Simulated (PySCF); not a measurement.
# OF radical: fields and orbitals

For OF radical, the scripts below analyse its density (charges, bond critical points, surface potential), measure its response to a uniform field and see where an electron leaves and enters.

The runs use PySCF 2.14.0; levels as typed in each script, gas phase, geometry from GFN2-xTB.

## Step 1: The system as given

2 atoms, charge 0, spin multiplicity 2.

Bond lengths: F1–O2 1.298 Å.

Geometry (Å):

```xyz
2

F     0.61094    0.00000    0.00000
O    -0.68730    0.00000    0.00000
```

## Step 2: Density, bond paths and surface potential (r2SCAN/def2-svp)

Contents of input.py:

```python
import numpy as np
from pyscf import gto, scf, dft
from pyscf.scf import atom_ks, atom_hf
from scipy.linalg import block_diag

def solve(mol, dm0=None, hcore=None):
    mf = (dft.UKS if mol.spin else dft.RKS)(mol, xc='r2scan')
    mf.grids.level = 3
    mf = mf.density_fit(auxbasis='def2-universal-jkfit')
    mf.conv_tol, mf.max_cycle = 1e-8, 80
    if hcore is not None:
        mf.get_hcore = lambda *args: hcore
    mf.kernel(dm0)
    if not mf.converged:
        mf = mf.newton().run(mf.mo_coeff, mf.mo_occ, max_cycle=30)
    assert mf.converged, 'SCF not converged'
    return mf

mol = gto.M(atom='''
F      0.61094     0.00000     0.00000
O     -0.68730     0.00000     0.00000
''', basis='def2-svp', charge=0, spin=1, verbose=4)
mf = solve(mol)
mf.analyze()
# spherically averaged free atoms, for the promolecule
atm = atom_ks.get_atm_nrks(mol, xc='r2scan')
pro = block_diag(*[(atm[a[0]][2] * atm[a[0]][3]) @ atm[a[0]][2].T for a in mol._atom])
np.savez('result.npz', e=mf.e_tot, c=mf.mo_coeff, occ=mf.mo_occ, eps=mf.mo_energy, pro=pro, dip=mf.dip_moment(verbose=0), s2=mf.spin_square()[0])
```

The run is started by

```
OMP_NUM_THREADS=1 python input.py
```

## Step 4: Response to an electric field (wB97X/def2-svp)

Contents of input.py:

```python
import numpy as np
from pyscf import gto, scf, dft
from pyscf.scf import atom_ks, atom_hf
from scipy.linalg import block_diag

def solve(mol, dm0=None, hcore=None):
    mf = (dft.UKS if mol.spin else dft.RKS)(mol, xc='wb97x')
    mf.grids.level = 3
    mf = mf.density_fit(auxbasis='def2-universal-jkfit')
    mf.conv_tol, mf.max_cycle = 1e-8, 80
    if hcore is not None:
        mf.get_hcore = lambda *args: hcore
    mf.kernel(dm0)
    if not mf.converged:
        mf = mf.newton().run(mf.mo_coeff, mf.mo_occ, max_cycle=30)
    assert mf.converged, 'SCF not converged'
    return mf

mol = gto.M(atom='''
F      0.61094     0.00000     0.00000
O     -0.68730     0.00000     0.00000
''', basis='def2-svp', charge=0, spin=1, verbose=4)
field = np.array([0.004, 0.0, 0.0])  # atomic units
mol.set_common_orig(mol.atom_charges() @ mol.atom_coords() / mol.atom_charges().sum())
mf = solve(mol)
out = dict(dm0=mf.make_rdm1(), d0=mf.dip_moment(unit='AU'), e0=mf.e_tot)
for name, sign in (('p', 1), ('m', -1)):
    h = mf.get_hcore() + sign * np.einsum('x,xij->ij', field, mol.intor('int1e_r'))
    mi = solve(mol, mf.make_rdm1(), h)
    out.update({'dm' + name: mi.make_rdm1(), 'd' + name: mi.dip_moment(unit='AU'), 'e' + name: mi.e_tot})
# spherically averaged free atoms, for the promolecule
atm = atom_ks.get_atm_nrks(mol, xc='wb97x')
pro = block_diag(*[(atm[a[0]][2] * atm[a[0]][3]) @ atm[a[0]][2].T for a in mol._atom])
np.savez('result.npz', pro=pro, **out)
```

## Step 6: Removing and adding an electron (M06-2X/6-31g*)

Contents of input.py:

```python
import numpy as np
from pyscf import gto, scf, dft
from pyscf.scf import atom_ks, atom_hf
from scipy.linalg import block_diag

def solve(mol, dm0=None, hcore=None):
    mf = (dft.UKS if mol.spin else dft.RKS)(mol, xc='m062x')
    mf.grids.level = 3
    mf = mf.density_fit(auxbasis='def2-universal-jkfit')
    mf.conv_tol, mf.max_cycle = 1e-8, 80
    if hcore is not None:
        mf.get_hcore = lambda *args: hcore
    mf.kernel(dm0)
    if not mf.converged:
        mf = mf.newton().run(mf.mo_coeff, mf.mo_occ, max_cycle=30)
    assert mf.converged, 'SCF not converged'
    return mf

mol = gto.M(atom='''
F      0.61094     0.00000     0.00000
O     -0.68730     0.00000     0.00000
''', basis='6-31g*', charge=0, spin=1, verbose=4)
mf = solve(mol)
out = dict(e0=mf.e_tot, dm0=mf.make_rdm1(), c=mf.mo_coeff, occ=mf.mo_occ, eps=mf.mo_energy)
for name, dq, spin in [('cation', 1, 0), ('anion', -1, 0)]:
    ion = mol.copy().set(charge=mol.charge + dq, spin=spin).build()
    mi = solve(ion)
    if spin and dq > 0 and mol.nao < 130:
        c, _, stable, _ = mi.stability(return_status=True)
        if not stable:
            mi = solve(ion, mi.make_rdm1(c, mi.mo_occ))
    print(name, 'vertical energy change / eV', (mi.e_tot - mf.e_tot) * 27.211386)
    out.update({'e_' + name: mi.e_tot, 'dm_' + name: mi.make_rdm1(), 's2_' + name: mi.spin_square()[0], 'eps_' + name: mi.mo_energy, 'occ_' + name: mi.mo_occ})
# spherically averaged free atoms, for the promolecule
atm = atom_ks.get_atm_nrks(mol, xc='m062x')
pro = block_diag(*[(atm[a[0]][2] * atm[a[0]][3]) @ atm[a[0]][2].T for a in mol._atom])
np.savez('result.npz', pro=pro, **out)
```

(Steps that only read results are left out.)

Before running it: what results should come out? Wanted: dipole moment; HOMO, LUMO; polarisability along the field.

As calculated:

```
                                       quantity            value
                dipole moment (r2SCAN/def2-svp)           0.19 D
                   HOMO, LUMO (r2SCAN/def2-svp)  -6.95, -5.35 eV
polarisability along the field (wB97X/def2-svp)        9.7 bohr³
```

At r2SCAN/def2-svp: The highest Hirshfeld charge is on F1 (+0.02 e), the lowest on O2 (−0.02 e). Measured dipole moment of FO: 0.0043 D (Liu, Meijer, Perez-Rios, Phys. Chem. Chem. Phys. 22 (2020) 24191). This calculation gives 0.19 D (+0.19 D). The geometry is from GFN2-xTB, and vibration is left out. The geometry was not optimised at these levels.

**Sources of the measured values.**

Liu, Meijer, Perez-Rios, Phys. Chem. Chem. Phys. 22 (2020) 24191 reports, for the gas of FO: dipole moment 0.0043 D.

Time and hardware: 3 timed runs behind this (inputs of 2 atoms) needed 3.1 to 7.7 s of wall time each, on one thread of Intel Xeon Platinum 8375C (Ice Lake). The hosts were shared with other jobs, which can slow a run.
